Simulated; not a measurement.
# Be₂H₂ (singlet): one geometry, many settings at distance Be1–Be2 = 2.106 Å

Aim: run Be₂H₂ (singlet) at one geometry under a spread of methods and options, and see what each costs and gives.

The runs use an electronic-structure code, Gaussian basis; the settings change from run to run.

27 further runs of the same task are left out: 15 for a known fault of the program, 10 that didn't finish, 2 set aside as unsound or not needed.

### 1 The geometry

The geometry derives from a PBE0/def2-TZVP stationary point (not a proven minimum). One bond is set to the value named and the two fragments are kept rigid.

4 atoms, charge 0, spin multiplicity 1.

Atoms are counted from 1 here; the program's logs count them from 0.

Bond lengths: Be1–H3 1.348 Å, Be2–H4 1.348 Å.

As a file:

```
Be    0.00000    0.00000    1.05273
Be    0.00000    0.00000   -1.05273
H     0.00000    0.00000    2.40025
H     0.00000    0.00000   -2.40025
```

### 2 HF/cc-pVDZ

Input file in.yaml:

```yaml
crystal:
  periodic: [false, false, false]
  atoms:
    - {symbol: Be, position_ang: [0.000000, 0.000000, 1.052730]}
    - {symbol: Be, position_ang: [0.000000, 0.000000, -1.052730]}
    - {symbol: H, position_ang: [0.000000, 0.000000, 2.400248]}
    - {symbol: H, position_ang: [0.000000, 0.000000, -2.400248]}
basis:
  gaussian: {orbitals: cc-pVDZ, point_charges: [{charge: 1.00, position_ang: [4.564, -0.241, 0.786]}]}
magnetization: {spin_polarized: false}
hamiltonian: {xc: hf}
output: {orbitals: {seedname: orbitals}}
```

Run with:

```console
$ dft run in.yaml --threads 1 --pin off --events-out ev --progress --plain --max-ram 2393MiB
```

Log:

```text
Functional definition: HF
  name "HF"
  cite "Fock, Z. Phys. 61, 126 (1930) doi:10.1007/BF01340294"
  parent pbe
  exchange = exact_x
  correlation = 0
428 factors; their error is unknown
mean field evaluation 1: about -825.8777 eV, gradient 1.0e1 eV
mean field evaluation 2: about -826.6317 eV, gradient 3.0e0 eV
mean field evaluation 4: about -826.6999 eV, gradient 3.0e-1 eV
mean field evaluation 8: about -826.6843 eV, gradient 2.7e-5 eV
mean field -826.68427493 eV, -30.3800867569 hartree, gradient 2.7e-5 eV, S^2 0.000000; 0 other end points of the search recorded, 0 dependent functions left out
reference -826.68427493 eV, -30.3800867569 hartree; 5, 5 occupied and 33, 33 virtual orbitals, 428 factors
Total energy: -826.68427493 eV, -30.3800867569 hartree
```

It took 0.09 s on 1 thread of Arm Neoverse V1, shared host.

### 3 CCSD(T) on UHF/cc-pVDZ

Input file in.yaml:

```yaml
crystal:
  periodic: [false, false, false]
  atoms:
    - {symbol: Be, position_ang: [0.000000, 0.000000, 1.052730]}
    - {symbol: Be, position_ang: [0.000000, 0.000000, -1.052730]}
    - {symbol: H, position_ang: [0.000000, 0.000000, 2.400248]}
    - {symbol: H, position_ang: [0.000000, 0.000000, -2.400248]}
basis:
  gaussian: {orbitals: cc-pVDZ}
magnetization: {spin_polarized: true, initial_magnetization: 0}
correlation: {method: ccsd_t, electrons: outside_noble_gas, diis_vectors: 1}
accuracy: high
scf: {lower_state_search: off}
```

The command is unchanged.

Log, shortened:

```text
Functional definition: HF
  name "HF"
  cite "Fock, Z. Phys. 61, 126 (1930) doi:10.1007/BF01340294"
  parent pbe
[...]
728 factors; integrals over basis functions are off by at most 2.8e-9 eV
[...]
mean field -826.73780676 eV, -30.3820540154 hartree, gradient 1.9e-8 eV, S^2 0.000000; 0 other end points of the search recorded, 0 dependent functions left out
2 core orbitals not correlated: weight in the atoms' cores, before any rotation towards them, 1.000 or more for the frozen orbitals, at most 0.000 for the correlated occupied ones
reference -826.73780676 eV, -30.3820540154 hartree; 3, 3 occupied and 33, 33 virtual orbitals, 728 factors
second order -2.13717720 eV of doubles, -0.00000000 eV of singles
cycle   1  -2.66305820 eV  change   -5.3e-1 eV  update   6.2e-2
[...]
cycle  28  -2.90219430 eV  change  -4.0e-11 eV  update  3.6e-10
perturbative correction -0.03725421 eV, -0.0013690670 hartree
Total energy: -829.67725527 eV, -30.4900767557 hartree
Checks for a lower state left out: stability, starts, cluster_reference, orbital_swaps, neighbouring_geometries, increment
```

It took 0.78 s on 1 thread of Arm Neoverse V1, shared host.

From the report: ⟨S²⟩ of the determinant 0.000 (pure singlet: 0.00); correlation -2.9394 eV; T1 0.007; largest double amplitude 0.06.

### 4 CCSD on UHF/6-31G

Changes to in.yaml since step 3:

```diff
@@ -8,6 +8,6 @@
 basis:
-  gaussian: {orbitals: cc-pVDZ}
+  gaussian: {orbitals: 6-31G}
 magnetization: {spin_polarized: true, initial_magnetization: 0}
-correlation: {method: ccsd_t, electrons: outside_noble_gas, diis_vectors: 1}
+correlation: {method: ccsd, electrons: outside_noble_gas}
 accuracy: high
-scf: {lower_state_search: off}
+output: {forces: true}
```

Launched as before.

Log, shortened:

```text
Functional definition: HF
  name "HF"
  cite "Fock, Z. Phys. 61, 126 (1930) doi:10.1007/BF01340294"
  parent pbe
[...]
515 factors; integrals over basis functions are off by at most 2.2e-9 eV
[...]
mean field -826.41994076 eV, -30.3703726554 hartree, gradient 5.9e-9 eV, S^2 0.000000; 3 other end points of the search recorded, 0 dependent functions left out
determinant -826.41994076 eV, -30.3703726554 hartree, with singles and doubles -828.18670268 eV, -30.4352999582 hartree
determinant -822.97947199 eV, -30.2439377602 hartree, with singles and doubles -825.00980032 eV, -30.3185509502 hartree
2 core orbitals not correlated: weight in the atoms' cores, before any rotation towards them, 1.000 or more for the frozen orbitals, at most 0.000 for the correlated occupied ones
reference -826.41994076 eV, -30.3703726554 hartree; 3, 3 occupied and 17, 17 virtual orbitals, 515 factors
second order -1.22813030 eV of doubles, -0.00000000 eV of singles
cycle   1  -1.75331770 eV  change   -1.9e-2 eV  update   1.5e-2
[...]
cycle  18  -1.76132211 eV  change   1.5e-10 eV  update  5.9e-10
[...]
Total energy: -828.18126287 eV, -30.4351000490 hartree
Atom 0 at     0.000000     0.000000     1.052730 Å, force    -0.000000    -0.000000    -0.222547 eV/Å
Atom 1 at     0.000000     0.000000    -1.052730 Å, force     0.000000    -0.000000     0.222547 eV/Å
Atom 2 at     0.000000     0.000000     2.400248 Å, force     0.000000     0.000000     0.255578 eV/Å
Atom 3 at     0.000000     0.000000    -2.400248 Å, force     0.000000     0.000000    -0.255578 eV/Å
Dipole moment:    -0.000000    -0.000000    -0.000000 e Å
```

Wall time 0.84 s (1 thread of Arm Neoverse V1, shared host).

From the report: ⟨S²⟩ of the determinant 0.000 (pure singlet: 0.00); correlation -1.7613 eV; T1 0.010; largest double amplitude 0.06.

### 5 CCSD on RHF/6-31++G**

Changes to in.yaml since step 4:

```diff
@@ -8,6 +8,5 @@
 basis:
-  gaussian: {orbitals: 6-31G}
-magnetization: {spin_polarized: true, initial_magnetization: 0}
+  gaussian: {orbitals: "6-31++G**"}
+magnetization: {spin_polarized: false}
 correlation: {method: ccsd, electrons: outside_noble_gas}
-accuracy: high
 output: {forces: true}
```

The command is unchanged.

Log, shortened:

```text
Functional definition: HF
  name "HF"
  cite "Fock, Z. Phys. 61, 126 (1930) doi:10.1007/BF01340294"
  parent pbe
[...]
432 factors; integrals over basis functions are off by at most 1.2e-3 eV
[...]
mean field -826.71823765 eV, -30.3813348639 hartree, gradient 4.1e-6 eV, S^2 0.000000; 0 other end points of the search recorded, 0 dependent functions left out
2 core orbitals not correlated: weight in the atoms' cores, before any rotation towards them, 1.000 or more for the frozen orbitals, at most 0.000 for the correlated occupied ones
reference -826.71823765 eV, -30.3813348639 hartree; 3, 3 occupied and 45, 45 virtual orbitals, 432 factors
second order -2.07868497 eV of doubles, -0.00000000 eV of singles
cycle   1  -2.52807985 eV  change   -4.5e-1 eV  update   5.8e-2
[...]
cycle   9  -2.73788323 eV  change    4.0e-6 eV  update   3.2e-6
[...]
Total energy: -829.45612088 eV, -30.4819502169 hartree
Atom 0 at     0.000000     0.000000     1.052730 Å, force     0.000000    -0.000000    -0.025146 eV/Å
Atom 1 at     0.000000     0.000000    -1.052730 Å, force    -0.000000     0.000000     0.025146 eV/Å
Atom 2 at     0.000000     0.000000     2.400248 Å, force    -0.000000    -0.000000    -0.159118 eV/Å
Atom 3 at     0.000000     0.000000    -2.400248 Å, force    -0.000000    -0.000000     0.159118 eV/Å
Dipole moment:    -0.000000     0.000000    -0.000000 e Å
```

It took 0.78 s on 1 thread of Arm Neoverse V1, shared host.

From the report: correlation -2.7379 eV; T1 0.008; largest double amplitude 0.04.

### 6 CCSDT(Q)/B/STO-3G

Changes to in.yaml since step 5:

```diff
@@ -8,5 +8,6 @@
 basis:
-  gaussian: {orbitals: "6-31++G**"}
-magnetization: {spin_polarized: false}
-correlation: {method: ccsd, electrons: outside_noble_gas}
-output: {forces: true}
+  gaussian: {orbitals: STO-3G}
+magnetization: {spin_polarized: true, initial_magnetization: 0}
+hamiltonian: {xc: {name: B3LYP}}
+correlation: {method: ccsdt_q_b, electrons: outside_noble_gas}
+scf: {lower_state_search: light}
```

Same command.

Log, shortened:

```text
Functional definition: B3LYP
  name "B3LYP"
  cite "Stephens, Devlin, Chabalowski & Frisch, J. Phys. Chem. 98, 11623 (1994) doi:10.1021/j100096a001"
  cite "Becke, Phys. Rev. A 38, 3098 (1988) doi:10.1103/PhysRevA.38.3098"
  cite "Lee, Yang & Parr, Phys. Rev. B 37, 785 (1988) doi:10.1103/PhysRevB.37.785"
  cite "Vosko, Wilk & Nusair, Can. J. Phys. 58, 1200 (1980) doi:10.1139/p80-159"
[...]
177 factors; integrals over basis functions are off by at most 1.3e-7 eV
[...]
mean field -822.75145935 eV, -30.2355584503 hartree, gradient 1.4e-6 eV, S^2 0.000000; 0 other end points of the search recorded, 0 dependent functions left out
2 core orbitals not correlated: weight in the atoms' cores, before any rotation towards them, 1.000 or more for the frozen orbitals, at most 0.000 for the correlated occupied ones
reference -815.72750182 eV, -29.9774327721 hartree; 3, 3 occupied and 7, 7 virtual orbitals, 177 factors
second order -1.02469263 eV of doubles, -0.01359802 eV of singles
cycle   1  -1.36512868 eV  change   -3.3e-1 eV  update   5.4e-2
[...]
cycle  13  -1.57964680 eV  change    1.8e-7 eV  update   1.5e-7
perturbative correction -0.00107405 eV, -0.0000394705 hartree
Total energy: -817.30822267 eV, -30.0355231918 hartree
```

It took 1.3 s on 1 thread of Arm Neoverse V1, shared host.

From the report: ⟨S²⟩ of the determinant 0.000 (pure singlet: 0.00); correlation -1.5807 eV; T1 0.002; largest double amplitude 0.07. The orbitals are Kohn-Sham ones, so correlation energy and T1 don't compare with those on Hartree-Fock orbitals.

### 7 CCSD(T) on RHF/x2c-TZVPPall

Input file in.yaml:

```yaml
crystal:
  periodic: [false, false, false]
  atoms:
    - {symbol: Be, position_ang: [0.000000, 0.000000, 1.052730]}
    - {symbol: Be, position_ang: [0.000000, 0.000000, -1.052730]}
    - {symbol: H, position_ang: [0.000000, 0.000000, 2.400248]}
    - {symbol: H, position_ang: [0.000000, 0.000000, -2.400248]}
basis:
  gaussian: {orbitals: x2c-TZVPPall}
magnetization: {spin_polarized: false}
correlation: {method: ccsd_t, electrons: all}
```

Same command.

Log, shortened:

```text
Functional definition: HF
  name "HF"
  cite "Fock, Z. Phys. 61, 126 (1930) doi:10.1007/BF01340294"
  parent pbe
[...]
452 factors; integrals over basis functions are off by at most 1.0e-3 eV
[...]
mean field -826.96067071 eV, -30.3902441145 hartree, gradient 8.9e-7 eV, S^2 0.000000; 0 other end points of the search recorded, 0 dependent functions left out
reference -826.96067071 eV, -30.3902441145 hartree; 5, 5 occupied and 61, 61 virtual orbitals, 452 factors
second order -3.88012061 eV of doubles, -0.00000000 eV of singles
cycle   1  -4.53313001 eV  change   -6.5e-1 eV  update   6.2e-2
[...]
cycle   9  -4.78511097 eV  change    4.7e-6 eV  update   3.8e-6
perturbative correction -0.04739201 eV, -0.0017416244 hartree
Total energy: -831.79317370 eV, -30.5678353238 hartree
Relativity: scalar
```

Run time: 0.66 s. Hardware: 1 thread of Arm Neoverse V1, shared host.

From the report: correlation -4.8325 eV; T1 0.005; largest double amplitude 0.06.

### 8 CISDT/STO-3G

Changes to in.yaml since step 7:

```diff
@@ -8,4 +8,5 @@
 basis:
-  gaussian: {orbitals: x2c-TZVPPall}
-magnetization: {spin_polarized: false}
-correlation: {method: ccsd_t, electrons: all}
+  gaussian: {orbitals: STO-3G}
+correlation: {active_space: {ras: {orbitals: [3, 0, 7], electrons: 6, max_holes: 3, max_particles: 3}, fixed_orbitals: true}}
+accuracy: high
+scf: {lower_state_search: off}
```

The command is unchanged.

Log:

```text
Functional definition: HF
  name "HF"
  cite "Fock, Z. Phys. 61, 126 (1930) doi:10.1007/BF01340294"
  parent pbe
  exchange = exact_x
  correlation = 0
these checks for a lower state are left out or cut short: stability, starts, cluster_reference, orbital_swaps, neighbouring_geometries, increment
185 factors; integrals over basis functions are off by at most 3.3e-8 eV
mean field evaluation 1: about -814.7363 eV, gradient 1.3e1 eV
mean field evaluation 2: about -814.7152 eV, gradient 1.3e1 eV
mean field evaluation 4: about -815.7734 eV, gradient 1.5e-1 eV
mean field evaluation 8: about -815.7724 eV, gradient 3.2e-5 eV
mean field -815.77237601 eV, -29.9790818679 hartree, gradient 6.9e-8 eV, S^2 0.000000; 0 other end points of the search recorded, 0 dependent functions left out
reference -815.77237601 eV, -29.9790818679 hartree; 5, 5 occupied and 7, 7 virtual orbitals, 185 factors
state -817.28354276 eV, -30.0346162218 hartree
Total energy: -817.28354276 eV, -30.0346162218 hartree
Checks for a lower state left out: stability, starts, cluster_reference, orbital_swaps, neighbouring_geometries, increment
```

Wall time 0.12 s (1 thread of Arm Neoverse V1, shared host).

From the report: 456 determinants.

### 9 MP2 on RHF/x2c-TZVPPall

Changes to in.yaml since step 8:

```diff
@@ -8,5 +8,5 @@
 basis:
-  gaussian: {orbitals: STO-3G}
-correlation: {active_space: {ras: {orbitals: [3, 0, 7], electrons: 6, max_holes: 3, max_particles: 3}, fixed_orbitals: true}}
-accuracy: high
+  gaussian: {orbitals: x2c-TZVPPall}
+magnetization: {spin_polarized: false}
+correlation: {method: mp2, electrons: outside_noble_gas}
 scf: {lower_state_search: off}
```

The command is unchanged.

Log, shortened:

```text
Functional definition: HF
  name "HF"
  cite "Fock, Z. Phys. 61, 126 (1930) doi:10.1007/BF01340294"
  parent pbe
[...]
452 factors; integrals over basis functions are off by at most 1.0e-3 eV
[...]
mean field -826.96067071 eV, -30.3902441145 hartree, gradient 8.9e-7 eV, S^2 0.000000; 0 other end points of the search recorded, 0 dependent functions left out
2 core orbitals not correlated: weight in the atoms' cores, before any rotation towards them, 1.000 or more for the frozen orbitals, at most 0.000 for the correlated occupied ones
reference -826.96067071 eV, -30.3902441145 hartree; 3, 3 occupied and 61, 61 virtual orbitals, 452 factors
second order -2.31506624 eV of doubles, -0.00000000 eV of singles
Total energy: -829.27573695 eV, -30.4753212296 hartree
Relativity: scalar
Checks for a lower state left out: stability, starts, cluster_reference, orbital_swaps, neighbouring_geometries, increment
```

Run time: 0.21 s. Hardware: 1 thread of Arm Neoverse V1, shared host.

### 10 CCSDT on UHF/6-31G*

Changes to in.yaml since step 9:

```diff
@@ -8,5 +8,4 @@
 basis:
-  gaussian: {orbitals: x2c-TZVPPall}
-magnetization: {spin_polarized: false}
-correlation: {method: mp2, electrons: outside_noble_gas}
-scf: {lower_state_search: off}
+  gaussian: {orbitals: "6-31G*"}
+magnetization: {spin_polarized: true, initial_magnetization: 0}
+correlation: {method: ccsdt, electrons: all}
```

Same command.

Log, shortened:

```text
Functional definition: HF
  name "HF"
  cite "Fock, Z. Phys. 61, 126 (1930) doi:10.1007/BF01340294"
  parent pbe
[...]
586 factors; integrals over basis functions are off by at most 2.3e-7 eV
[...]
mean field -826.64837321 eV, -30.3787673932 hartree, gradient 3.6e-6 eV, S^2 0.000000; 3 other end points of the search recorded, 0 dependent functions left out
determinant -826.64837321 eV, -30.3787673932 hartree, with singles and doubles -829.23985167 eV, -30.4740024698 hartree
determinant -823.28587773 eV, -30.2551979632 hartree, with singles and doubles -825.99872177 eV, -30.3548931429 hartree
reference -826.64837321 eV, -30.3787673932 hartree; 5, 5 occupied and 29, 29 virtual orbitals, 586 factors
second order -1.94559224 eV of doubles, -0.00000000 eV of singles
cycle   1  -2.36967955 eV  change   -4.2e-1 eV  update   6.0e-2
[...]
cycle  12  -2.63176164 eV  change   -7.5e-7 eV  update   8.5e-7
Total energy: -829.28013486 eV, -30.4754828498 hartree
```

It took 3.8 s on 1 thread of Arm Neoverse V1, shared host.

From the report: ⟨S²⟩ of the determinant 0.000 (pure singlet: 0.00); correlation -2.6318 eV; T1 0.009; largest double amplitude 0.07.

### 11 The runs in one table

Where basis and cores are those of an earlier FCI/cc-pVDZ run (-829.6915 eV), and the state is the same kind, the miss against it is given.

| level | correlated | functions | energy (eV) | from FCI (meV) | time |
| --- | --- | --- | --- | --- | --- |
| HF/cc-pVDZ (beside a point charge) |  | 38 | -826.6843 |  | 0.09 s |
| CCSD(T) on UHF/cc-pVDZ | outside noble gas | 38 | -829.6773 | 14.3 | 0.78 s |
| CCSD on UHF/6-31G | outside noble gas | 22 | -828.1813 |  | 0.84 s |
| CCSD on RHF/6-31++G** | outside noble gas | 50 | -829.4561 |  | 0.78 s |
| CCSDT(Q)/B/STO-3G (on B3LYP orbitals) | outside noble gas | 12 | -817.3082 |  | 1.3 s |
| CCSD(T) on RHF/x2c-TZVPPall | all | 66 | -831.7932 |  | 0.66 s |
| CISDT/STO-3G | outside noble gas | 12 | -817.2835 |  | 0.12 s |
| MP2 on RHF/x2c-TZVPPall | outside noble gas | 66 | -829.2757 |  | 0.21 s |
| CCSDT on UHF/6-31G* | all | 34 | -829.2801 |  | 3.8 s |

### 12 Summary of results

```
quantity                                       value
    runs                                           9
quickest  HF/cc-pVDZ (beside a point charge), 0.09 s
 slowest                  CCSDT on UHF/6-31G*, 3.8 s
```

What this shows: Total energies in different bases, with other cores or another treatment of relativity can't be set against each other. CCSDT on UHF/6-31G* took 42 times as long as HF/cc-pVDZ (beside a point charge); the jobs differ in more than the method.
